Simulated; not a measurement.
CaSe:
Space group Fm-3m (No. 225); a = 5.8681 Å, b = 5.8681 Å, c = 5.8681 Å, α = 90.00°, β = 90.00°, γ = 90.00°

```json
[
 {"atom": "Ca", "site": "4a", "symmetry": "m-3m", "x": "0.0000", "y": "0.0000", "z": "0.0000"},
 {"atom": "Se", "site": "4b", "symmetry": "m-3m", "x": "0.5000", "y": "0.5000", "z": "0.5000"}
]
```
(The calculation used a cell of 2 atoms; values per cell refer to that cell.)

A property workflow with DFT-PBEsol with PAW potentials, all on one shared machine, so costs are rough. They are CPU times relative to one bare SCF run on the 8×8×8 mesh, and the meshes differ between steps, as listed.

| step | k-mesh, cutoff | relative cost |
|---|---|---|
| first relaxation (coarse mesh) | 7×7×7, 420 eV | 3 |
| final relaxation | 8×8×8, 420 eV | 3 |
| SCF, bands and DOS | 8×8×8, 420 eV | 5 |
| effective masses | 8×8×8, 420 eV | 1 |
| optical spectrum (independent particles) | 7×7×7, 420 eV | 9 |
| SCF and bands with spin–orbit coupling | 7×7×7, 420 eV | 20 |
| HSE06 SCF and levels | 6×6×6, 420 eV | 70 |
| elastic tensor (finite strains) | 8×8×8, 420 eV | 9 |
| ε∞ and Born charges (DFPT) | 8×8×8, 420 eV | 30 |
| six volumes for the equation of state | 8×8×8, 420 eV | 6 |

What the dearer levels buy for the gap (measured 3.85 eV: indirect; temperature not stated; as given in arXiv:2211.14644):

| level | k-mesh, cutoff | gap (eV) | cost per irreducible k-point of the mesh (PBEsol: bare SCF alone; other rows include the work on any extra band points) | miss (eV) |
|---|---|---|---|---|
| PBEsol | 8×8×8, 420 eV | 1.88 | 1 | -1.97 |
| PBEsol + spin–orbit | 7×7×7, 420 eV | 1.74 | 30 | -2.11 |
| HSE06 | 6×6×6, 420 eV | 2.91 | 100 | -0.94 |

No level comes within 20 % of the measured gap; the closest is HSE06.

Two routes to the bulk modulus. The equation of state gives 52.0 GPa at cost 6; the elastic tensor gives K_Reuss = 52.1 GPa at cost 9, with the shear constants besides. The costs lie within a factor of two. The moduli differ by 0.1 %.

Two routes to ε∞ (mean of the diagonal, meshes as listed). Independent particles give 6.38 at cost 9; DFPT with local fields gives 5.84 at cost 30 (that run also yields Born charges).

The cell was relaxed with PBEsol under the symmetry of its start. Spin–orbit coupling is left out wherever it is not named.

Potentials: the later of the program's two PAW sets.
